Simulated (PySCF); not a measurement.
**SiH2Cl (chlorosilyl radical) at USVWN5/STO-3G**

What is the vertical ionisation energy of SiH2Cl (chlorosilyl radical) at USVWN5/STO-3G? 

The results are computed with PySCF 2.14.0.

9 further runs of the same task are left out: 9 set aside as unsound or not needed.

## (1) Starting point

SiH2Cl has 4 atoms, charge 0, and is taken as a doublet. SMILES: `[SiH2]Cl`. The shape is that of a GFN2-xTB optimisation.

Bond lengths: Si1–Cl2 2.022 Å, Si1–H3 1.451 Å, Si1–H4 1.451 Å. Angles: Cl2–Si1–H3 110.3°, Cl2–Si1–H4 110.2°, H3–Si1–H4 114.9°.

## (2) A single-point energy at USVWN5/STO-3G

Input file run.py:

```python
from pyscf import gto, dft

system = gto.Mole()
system.atom = 'Si -0.283580 0.237700 0.131590; Cl 1.597690 -0.059610 0.811090; H -1.065000 -0.978280 0.263310; H -0.249110 0.800200 -1.205980'
system.spin = 1
system.basis = 'sto-3g'
system.max_memory = 1860
system.verbose = 4
system.build()

calc0 = dft.UKS(system, xc='svwn')
calc0.grids.level = 5
calc0.conv_tol = 1e-10
calc0.kernel()
if not calc0.converged:
    calc0 = calc0.newton().run(calc0.mo_coeff, calc0.mo_occ)

e_tot = calc0.e_tot
print('E = %.10f Eh' % e_tot)
```

Launch:

```
$ OMP_NUM_THREADS=1 python run.py
```

What it wrote:

```text
PySCF version 2.14.0

[INPUT] num. atoms = 4
[INPUT] num. electrons = 33
[INPUT] charge = 0
[INPUT] spin (= nelec alpha-beta = 2S) = 1
[INPUT] symmetry False subgroup None
[INPUT] Mole.unit = angstrom
[INPUT] Symbol           X                Y                Z      unit          X                Y                Z       unit  Magmom
[INPUT]  1 Si    -0.283580000000   0.237700000000   0.131590000000 AA   -0.535888534404   0.449187899809   0.248669060732 Bohr   0.0
[INPUT]  2 Cl     1.597690000000  -0.059610000000   0.811090000000 AA    3.019196531956  -0.112646574285   1.532737962373 Bohr   0.0
[INPUT]  3 H     -1.065000000000  -0.978280000000   0.263310000000 AA   -2.012558322662  -1.848681273140   0.497583785859 Bohr   0.0
[INPUT]  4 H     -0.249110000000   0.800200000000  -1.205980000000 AA   -0.470749674890   1.512158844877  -2.278971911703 Bohr   0.0

nuclear repulsion = 78.9786884891113
number of shells = 12
number of NR pGTOs = 60
number of NR cGTOs = 20
basis = sto-3g
ecp = {}

******** <class 'pyscf.dft.uks.UKS'> ********
method = UKS
initial guess = minao
damping factor = 0
level_shift factor = 0
DIIS = <class 'pyscf.scf.diis.CDIIS'>
diis_start_cycle = 1
diis_space = 8
diis_damp = 0
SCF conv_tol = 1e-10
SCF conv_tol_grad = None
SCF max_cycles = 50
direct_scf = True
direct_scf_tol = 1e-13
number electrons alpha = 17  beta = 16
XC library pyscf.dft.libxc version 7.0.0
    S. Lehtola, C. Steigemann, M. J.T. Oliveira, and M. A.L. Marques.,  SoftwareX 7, 1–5 (2018)
XC functionals = svwn
    P. A. M. Dirac.,  Math. Proc. Cambridge Philos. Soc. 26, 376 (1930)
    F. Bloch.,  Z. Phys. 57, 545 (1929)
    S. H. Vosko, L. Wilk, and M. Nusair.,  Can. J. Phys. 58, 1200 (1980)
radial grids:
    Treutler-Ahlrichs [JCP 102, 346 (1995); DOI:10.1063/1.469408] (M4) radial grids

becke partition: Becke, JCP 88, 2547 (1988); DOI:10.1063/1.454033
pruning grids: <function nwchem_prune>
grids dens level: 5
symmetrized grids: False
atomic radii adjust function: <function treutler_atomic_radii_adjust>
small_rho_cutoff = 0
Set gradient conv threshold to 1e-05
tot grids = 133680
init E= -739.384766249978
[... the frontier-level lines of each cycle are left out ...]

cycle= 1 E= -739.72199961108  delta_E= -0.337  |g|= 0.164  |ddm|= 1.69
cycle= 2 E= -739.684444532117  delta_E= 0.0376  |g|= 0.262  |ddm|= 0.999
cycle= 3 E= -739.753313236688  delta_E= -0.0689  |g|= 0.0074  |ddm|= 0.605
cycle= 4 E= -739.753391345045  delta_E= -7.81e-05  |g|= 0.00216  |ddm|= 0.0291
cycle= 5 E= -739.753397426471  delta_E= -6.08e-06  |g|= 0.000619  |ddm|= 0.00743
cycle= 6 E= -739.753397829544  delta_E= -4.03e-07  |g|= 8.35e-05  |ddm|= 0.00154
cycle= 7 E= -739.753397840834  delta_E= -1.13e-08  |g|= 1.12e-05  |ddm|= 0.000299
cycle= 8 E= -739.753397840994  delta_E= -1.6e-10  |g|= 8.81e-07  |ddm|= 3.28e-05
cycle= 9 E= -739.753397840996  delta_E= -2.05e-12  |g|= 1.27e-07  |ddm|= 3.62e-06
Extra cycle  E= -739.753397840996  delta_E= 1.14e-13  |g|= 1.22e-07  |ddm|= 6.82e-07
converged SCF energy = -739.753397840996  <S^2> = 0.75047581  2S+1 = 2.0004758
E = -739.7533978410 Eh
```

It took 1.8 s on 1 thread of Arm Neoverse V2, shared host; peak memory 0.14 GiB.

## (3) The singlet cation at the same level

Input file input.py:

```python
from pyscf import gto, dft

system = gto.M(
    atom=[
    ('Si', (-0.283580, 0.237700, 0.131590)),
    ('Cl', (1.597690, -0.059610, 0.811090)),
    ('H', (-1.065000, -0.978280, 0.263310)),
    ('H', (-0.249110, 0.800200, -1.205980)),
],
    verbose=3,
    max_memory=1860,
    basis='sto-3g',
    charge=1,
)

mf = dft.RKS(system, xc='svwn')
mf.grids.level = 5
mf.conv_tol = 1e-10
mf.kernel()
if not mf.converged:
    mf = mf.newton().run(mf.mo_coeff, mf.mo_occ)

etot = mf.e_tot
print('E(%s) = %.9f' % ('SVWN5', etot))
```

Launch:

```
$ OMP_NUM_THREADS=1 python input.py
```

What it wrote:

```text
converged SCF energy = -739.513525302344
E(SVWN5) = -739.513525302
```

Run time: 1.4 s. Hardware: 1 thread of Arm Neoverse V2, shared host; peak memory 0.14 GiB.

## (4) What came out

Level: USVWN5/STO-3G.

```
                                          quantity          value
                      doublet SiH2Cl: total energy  -739.75340 Eh
                     doublet SiH2Cl: dipole moment         2.28 D
doublet SiH2Cl: HOMO energy (highest over α and β)       -2.13 eV
 doublet SiH2Cl: LUMO energy (lowest over α and β)       -0.65 eV
                              doublet SiH2Cl: ⟨S²⟩          0.750
                      singlet cation: total energy  -739.51353 Eh
                       singlet cation: HOMO energy      -13.21 eV
                       singlet cation: LUMO energy      -10.77 eV
                     singlet cation: HOMO–LUMO gap        2.44 eV
vertical ionisation energy (to the singlet cation)       6.527 eV
```

In words: Removing an electron at fixed nuclei costs 6.53 eV (630 kJ/mol). Only the singlet of the ionised species was computed; a triplet could lie lower. In a minimal basis such a difference can be off by several eV, whatever the method. Mulliken charges (doublet SiH2Cl) run from -0.30 on Cl2 to +0.43 on Si1; they depend strongly on the basis. Mulliken charges (singlet cation) run from +0.02 on Cl2 to +0.83 on Si1.
